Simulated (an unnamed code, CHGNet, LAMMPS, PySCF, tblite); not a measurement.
**Zinc-blende GaAs, lattice parameter a**

Reference value: 5.64 Å (measured, static lattice: zero-point anharmonic expansion removed; as tabulated in Mejia-Rodriguez and Trickey (2018), arXiv:1807.09216).

| level (code) | value (Å) |
|---|---|
| BOP GaAs.bop.table (LAMMPS) | 5.664 |
| GFN1-xTB (tblite) | 5.794 |
| CHGNet-r²SCAN | 5.667 |
| LDA (unnamed code) | 5.603 |
| PBE (unnamed code) | 5.745 |
| revPBE (unnamed code) | ___ |
| PBE-D3(BJ) (unnamed code) | 5.676 |
| r²SCAN (unnamed code) | 5.667 |
| B3LYP (VWN-RPA form) (unnamed code) | 5.765 |
| Hartree–Fock (unnamed code) | ___ |
| MP2 (PySCF) | ___ |
| CCSD (PySCF) | ___ |

Q: Complete the blanks.

A: 
- revPBE (unnamed code), value (Å): 5.788
- Hartree–Fock (unnamed code), value (Å): 5.755
- MP2 (PySCF), value (Å): 5.698 ± 0.02
- CCSD (PySCF), value (Å): 5.716 ± 0.02

Errors against the reference: BOP GaAs.bop.table +0.43 %, GFN1-xTB +2.73 %, CHGNet-r²SCAN +0.48 %, LDA -0.66 %, PBE +1.86 %, revPBE +2.62 %, PBE-D3(BJ) +0.64 %, r²SCAN +0.48 %, B3LYP (VWN-RPA form) +2.22 %, Hartree–Fock +2.04 %, MP2 +1.03 %, CCSD +1.35 %.

Once the reference is moved by up to 0.10 % (a margin picked here for doubts on the reference and the settings) and values within 0.10 % count as equal, the nearest can be BOP GaAs.bop.table (+0.43 %), CHGNet-r²SCAN (+0.48 %), r²SCAN (+0.48 %) or LDA (-0.66 %). Farthest off among them: GFN1-xTB (+2.73 %). Every ranked level misses the reference by more than 0.3 %.

A ± on a computed value is a rough bar: the spread of its extrapolation, a floor set from checks against published values, or a statistical error. GFN1-xTB: the method was fitted mainly to molecules. GFN1-xTB: the run uses a supercell at the zone centre in place of a k mesh. Cutoffs and k meshes differ between the levels. The unnamed code's density-functional and Hartree–Fock values are scalar-relativistic unless marked +SOC, with PAW data made under PBE.

Empirical potentials (BOP GaAs.bop.table) are fitted to chosen data: where that held the value shown, agreement is built in, and what lay outside the fit can be far off. Machine-learned potentials (CHGNet-r²SCAN) are trained on DFT data: a solid inside that data is no test of them.

Differences are worked out from the printed values.
